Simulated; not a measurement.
# C2H2FN: a spread of methods and bases, part 2 of 2

Gaussian basis; the settings change from run to run. The steps go on from the part before.

## 7. BLYP/def2-TZVP


in.yaml

```yaml
crystal:
  periodic: [false, false, false]
  atoms:
    - {symbol: F, position_ang: [-0.343925, -1.322204, 1.063029]}
    - {symbol: C, position_ang: [-0.251826, -0.589232, 0.027604]}
    - {symbol: C, position_ang: [0.164419, -0.252383, -0.462152]}
    - {symbol: N, position_ang: [-0.704959, 0.451782, 0.081721]}
    - {symbol: H, position_ang: [1.029515, 0.199408, -1.419947]}
    - {symbol: H, position_ang: [-0.632841, 1.512277, 0.723380]}
basis:
  gaussian: {orbitals: def2-TZVP}
total_charge: -1
magnetization: {spin_polarized: false, initial_magnetization: 1}
hamiltonian: {xc: {name: BLYP}, dispersion: d3bjatm}
```

On the command line:

```
$ dft run in.yaml --threads 2 --pin off --events-out ev --progress --plain --max-ram 4352MiB
```

Log:

```text
Functional definition: BLYP
  name "BLYP"
  cite "Becke, Phys. Rev. A 38, 3098 (1988) doi:10.1103/PhysRevA.38.3098"
  cite "Lee, Yang & Parr, Phys. Rev. B 37, 785 (1988) doi:10.1103/PhysRevB.37.785"
  parameter beta = 0.0042
  parameter a = 0.04918
  parameter b = 0.132
  parameter c = 0.2533
  parameter d = 0.349
  exchange = b88_x(beta = beta)
  correlation = lyp_c(a = a, b = b, c = c, d = d)
759 factors; their error is unknown
mean field evaluation 1: about -6236.9245 eV, gradient 1.3e2 eV
mean field evaluation 2: about -6094.5226 eV, gradient 2.5e2 eV
mean field evaluation 4: about -6259.4387 eV, gradient 4.4e1 eV
mean field evaluation 8: about -6264.6721 eV, gradient 1.3e0 eV
mean field evaluation 16: about -6264.6691 eV, gradient 2.5e-3 eV
mean field evaluation 32: about -6225.2922 eV, gradient 1.2e2 eV
a density is far from that of the atoms, so the factors are made again for it
984 factors; integrals over basis functions are off by at most 9.3e-4 eV
mean field -6264.66906952 eV, -230.2223419598 hartree, gradient 1.4e-5 eV, S^2 0.750000; 0 other end points of the search recorded, 0 dependent functions left out
reference -6264.66936713 eV, -230.2223528966 hartree; 16, 15 occupied and 120, 121 virtual orbitals, 984 factors
Total energy: -6264.84919229 eV, -230.2289613492 hartree
```

Run time: 4.3 s. Hardware: 2 threads of Arm Neoverse V2, shared host; peak memory 0.26 GiB.

## 8. wB97M-V/ANO-RCC-VTZP

Options: unrestricted orbitals, density fitting with cc-pVTZ-jkfit, high accuracy, the search for lower states set to full.

in.yaml

```yaml
crystal:
  periodic: [false, false, false]
  atoms:
    - {symbol: F, position_ang: [-0.199784, -1.641975, 1.023209]}
    - {symbol: C, position_ang: [-0.052386, -0.592945, 0.279412]}
    - {symbol: C, position_ang: [0.550082, 0.044624, -0.635081]}
    - {symbol: N, position_ang: [-0.804661, 0.577914, 0.061877]}
    - {symbol: H, position_ang: [1.089289, 0.266007, -1.532175]}
    - {symbol: H, position_ang: [-0.540539, 1.282273, 0.756658]}
basis:
  gaussian: {orbitals: ANO-RCC-VTZP, fitting: {mean_field: cc-pVTZ-jkfit}}
magnetization: {spin_polarized: true, initial_magnetization: 0}
hamiltonian: {xc: {name: wB97M-V}}
accuracy: high
scf: {lower_state_search: full}
output: {forces: true}
```

The command is unchanged.

Log:

```text
Functional definition: wB97M-V
  name "wB97M-V"
  cite "Mardirossian & Head-Gordon, J. Chem. Phys. 144, 214110 (2016) doi:10.1063/1.4952647"
  cite "Becke, J. Chem. Phys. 107, 8554 (1997) doi:10.1063/1.475007"
  cite "Vydrov & Van Voorhis, J. Chem. Phys. 133, 244103 (2010) doi:10.1063/1.3521275"
  # Of w^i u^j: cxij and so on, Table III.
  parameter omega = 0.3/bohr
  parameter cx = 0.15
  parameter cx01 = 1.007
  parameter cx10 = 0.259
  parameter css00 = 0.443
  parameter css04 = -1.437
  parameter css10 = -4.535
  parameter css20 = -3.390
  parameter css43 = 4.278
  parameter cos00 = 1.000
  parameter cos10 = 1.358
  parameter cos20 = 2.924
  parameter cos21 = -8.812
  parameter cos60 = -1.390
  parameter cos61 = 9.142
  parameter b = 6.0
  parameter c = 0.01
  gx(w, u) = 1 - cx + cx01*u + cx10*w
  gss(w, u) = css00 + css04*u^4 + css10*w + css20*w^2 + css43*w^4*u^3
  gos(w, u) = cos00 + cos10*w + (cos20 + cos21*u)*w^2 + (cos60 + cos61*u)*w^6
  exchange = spin_sum(e_x_unif_sr(omega)*gx(b97_w, b97_u_x)) + cx*exact_x_sr(omega) + exact_x_lr(omega)
  correlation = spin_sum(e_c_pw_mod_same_spin*gss(b97_w, b97_u_same))
      + integral(e_c_pw_mod_opposite_spin*gos(b97_w_opposite, b97_u_opposite)) + vv10(b, c)
376 factors; integrals over basis functions are off by at most 3.9e-1 eV
376 factors; integrals over basis functions are off by at most 1.6e-3 eV
mean field evaluation 1: about -6310.8040 eV, gradient 2.9e1 eV
mean field evaluation 2: about -6310.8079 eV, gradient 2.9e1 eV
mean field evaluation 4: about -6314.0041 eV, gradient 3.3e0 eV
mean field evaluation 8: about -6314.0505 eV, gradient 1.3e-1 eV
mean field evaluation 16: about -6314.0506 eV, gradient 1.1e-4 eV
mean field -6314.05064669 eV, -232.0370814485 hartree, gradient 4.0e-8 eV, S^2 0.000000; 0 other end points of the search recorded, 0 dependent functions left out
the calculation of the forces begins
reference -6314.05065439 eV, -232.0370817317 hartree; 15, 15 occupied and 133, 133 virtual orbitals, 376 factors
Total energy: -6314.05065439 eV, -232.0370817317 hartree
Relativity: scalar
Atom 0 at    -0.199784    -1.641975     1.023209 Å, force    -0.064234    -0.266922     0.182104 eV/Å
Atom 1 at    -0.052386    -0.592945     0.279412 Å, force     0.300709     0.205727    -0.287122 eV/Å
Atom 2 at     0.550082     0.044624    -0.635081 Å, force     0.066805    -0.103608    -0.040882 eV/Å
Atom 3 at    -0.804661     0.577914     0.061877 Å, force    -0.219600     0.294753     0.115786 eV/Å
Atom 4 at     1.089289     0.266007    -1.532175 Å, force    -0.058692    -0.038678     0.114475 eV/Å
Atom 5 at    -0.540539     1.282273     0.756658 Å, force    -0.024988    -0.091272    -0.084362 eV/Å
Dipole moment:     0.342217     0.094016    -0.021278 e Å
```

Wall time 45 s (2 threads of Arm Neoverse V2, shared host); peak memory 0.81 GiB.

Largest force 0.464 eV/Å, dipole 1.71 D, ⟨S²⟩ 0.000.

## 9. r2SCANh/def2-mTZVP

This run has density fitting with def2-universal-jkfit, D4 dispersion, high accuracy, the search for lower states set to light.

Edit in.yaml of step 8 so:

```diff
@@ -10,7 +10,6 @@
 basis:
-  gaussian: {orbitals: ANO-RCC-VTZP, fitting: {mean_field: cc-pVTZ-jkfit}}
-magnetization: {spin_polarized: true, initial_magnetization: 0}
-hamiltonian: {xc: {name: wB97M-V}}
+  gaussian: {orbitals: def2-mTZVP, fitting: {mean_field: def2-universal-jkfit}}
+hamiltonian: {xc: {name: r2SCANh}, dispersion: d4}
 accuracy: high
-scf: {lower_state_search: full}
+scf: {lower_state_search: light}
 output: {forces: true}
```

Same command.

Log:

```text
Functional definition: r2SCANh
  name "r2SCANh"
  cite "Bursch, Neugebauer, Ehlert & Grimme, J. Chem. Phys. 156, 134105 (2022) doi:10.1063/5.0086040"
  cite "Furness, Kaplan, Ning, Perdew & Sun, J. Phys. Chem. Lett. 11, 8208 (2020) doi:10.1021/acs.jpclett.0c02405"
  cite "Furness, Kaplan, Ning, Perdew & Sun, J. Phys. Chem. Lett. 11, 9248 (2020) doi:10.1021/acs.jpclett.0c03077"
  parent r2scan
  parameter a = 0.1
  parameter k0 = 0.174
  parameter k1 = 0.065
  parameter a1 = 4.9479
  exchange = (1 - a)*r2scan_x(k0 = k0, k1 = k1, a1 = a1) + a*exact_x
  correlation = r2scan_c
340 factors; integrals over basis functions are off by at most 1.6e0 eV
mean field evaluation 1: about -6302.4763 eV, gradient 5.0e1 eV
mean field evaluation 2: about -6297.8757 eV, gradient 6.7e1 eV
mean field evaluation 4: about -6307.6982 eV, gradient 3.1e0 eV
mean field evaluation 8: about -6307.7190 eV, gradient 1.9e-1 eV
mean field evaluation 16: about -6307.7190 eV, gradient 6.4e-6 eV
mean field -6307.71903865 eV, -231.8043991450 hartree, gradient 5.5e-8 eV, S^2 0.000000; 0 other end points of the search recorded, 0 dependent functions left out
the calculation of the forces begins
reference -6307.71903923 eV, -231.8043991663 hartree; 15, 15 occupied and 67, 67 virtual orbitals, 340 factors
Total energy: -6307.73812754 eV, -231.8051006485 hartree
Atom 0 at    -0.199784    -1.641975     1.023209 Å, force    -0.041667    -0.319336     0.223138 eV/Å
Atom 1 at    -0.052386    -0.592945     0.279412 Å, force     0.077721     0.295885    -0.264174 eV/Å
Atom 2 at     0.550082     0.044624    -0.635081 Å, force     0.310772    -0.110570    -0.055717 eV/Å
Atom 3 at    -0.804661     0.577914     0.061877 Å, force    -0.323210     0.072601     0.018180 eV/Å
Atom 4 at     1.089289     0.266007    -1.532175 Å, force    -0.062627    -0.008025     0.003486 eV/Å
Atom 5 at    -0.540539     1.282273     0.756658 Å, force     0.039012     0.069446     0.075087 eV/Å
Dipole moment:     0.356573     0.098424     0.003750 e Å
```

Wall time 2.9 s (2 threads of Arm Neoverse V2, shared host).

Largest force 0.404 eV/Å, dipole 1.78 D.

## 10. PBE/pcseg-2

Options: charge +1, multiplicity 2.

Edit in.yaml of step 9 so:

```diff
@@ -10,6 +10,5 @@
 basis:
-  gaussian: {orbitals: def2-mTZVP, fitting: {mean_field: def2-universal-jkfit}}
-hamiltonian: {xc: {name: r2SCANh}, dispersion: d4}
-accuracy: high
-scf: {lower_state_search: light}
-output: {forces: true}
+  gaussian: {orbitals: pcseg-2}
+total_charge: 1
+magnetization: {spin_polarized: true, initial_magnetization: 1}
+hamiltonian: {xc: {name: PBE}}
```

The command is unchanged.

Log:

```text
Functional definition: PBE
  name "PBE"
  cite "Perdew, Burke & Ernzerhof, Phys. Rev. Lett. 77, 3865 (1996) doi:10.1103/PhysRevLett.77.3865"
  parent pbe
  parameter kappa = 0.804
  parameter beta = 0.06672455060314922
  exchange = pbe_x(kappa = kappa, mu = beta*pi^2/3)
  correlation = pbe_c(beta = beta)
731 factors; their error is unknown
mean field evaluation 1: about -6286.9066 eV, gradient 5.1e1 eV
mean field evaluation 2: about -6274.3602 eV, gradient 7.4e1 eV
mean field evaluation 4: about -6295.9881 eV, gradient 6.9e0 eV
mean field evaluation 8: about -6296.1733 eV, gradient 1.7e-1 eV
mean field evaluation 16: about -6296.1194 eV, gradient 5.5e-4 eV
mean field -6296.11943777 eV, -231.3781216751 hartree, gradient 1.6e-5 eV, S^2 0.754086; 0 other end points of the search recorded, 0 dependent functions left out
reference -6296.11946835 eV, -231.3781227988 hartree; 15, 14 occupied and 133, 134 virtual orbitals, 731 factors
Total energy: -6296.11946835 eV, -231.3781227988 hartree
```

It took 1.6 s on 2 threads of Arm Neoverse V2, shared host.

⟨S²⟩ 0.754.

## 11. All runs side by side

```csv
level,charge,multiplicity,geometry,functions,energy (eV),time
B2GP-PLYP/ANO-RCC-VTZP,0,1,shaken,148,-6310.263,2 min
B2GP-PLYP/cc-pVDZ,-1,2,"shaken, point charge",66,-6288.773,5.5 s
CAM-B3LYP/def2-mTZVPP,0,1,relaxed,96,-6309.043,1.1 s
wB97M-V/cc-pVTZ,0,1,relaxed,148,-6309.553,21 s
RPBE/cc-pVTZ-DK,0,1,relaxed,148,-6316.087,1.2 s
BLYP/def2-TZVP,-1,2,shaken,136,-6264.849,4.3 s
wB97M-V/ANO-RCC-VTZP,0,1,relaxed,148,-6314.051,45 s
r2SCANh/def2-mTZVP,0,1,relaxed,82,-6307.738,2.9 s
PBE/pcseg-2,1,2,relaxed,148,-6296.119,1.6 s
```

## 12. What came out

What follows sums up all 2 parts.

| quantity | value |
| --- | --- |
| runs | 9 |
| quickest | CAM-B3LYP/def2-mTZVPP, 1.1 s |
| slowest | B2GP-PLYP/ANO-RCC-VTZP, 2 min |
| spread of total energies, same state and geometry | 8.3 eV |
| dipole, same state and geometry | 1.47 to 1.78 D |

What this shows: Run time spans a factor of 111, from CAM-B3LYP/def2-mTZVPP to B2GP-PLYP/ANO-RCC-VTZP. The jobs differ in tasks and options as well as level. Total energies at one charge and spin differ by 8 eV between levels, so only differences within one level mean anything. At the PBE0-D4/def2-TZVP geometry and in the same state, runs without warnings or point charges leave forces up to 1.32 eV/Å (RPBE/cc-pVTZ-DK), against 3.4 eV/Å where the atoms were moved. At that geometry and state the dipole changes by 21 % between the lowest and highest value.
